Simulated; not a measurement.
With PBE+D3(BJ) in a plane-wave PAW code, V in the bcc (W type) structure (Im-3m) relaxes to a = 2.950 Å.

Electronic character: metallic (no gap). The magnetic state found is non-magnetic (starting moments vanished).

Measured, for comparison: a (Å) 3.021 [static lattice; 0 K; as given in Daniel Mejia-Rodriguez, S. B. Trickey, Physical review. B. (2018), arXiv:1807.09216] against 2.950. The calculation is for a static lattice.

Symmetry was held in the PBE+D3(BJ) relaxation. The workflow began spin-polarised and lost its moments. The pairwise dispersion correction was not fitted to metals.

Potentials: the earlier of the program's two PAW sets.
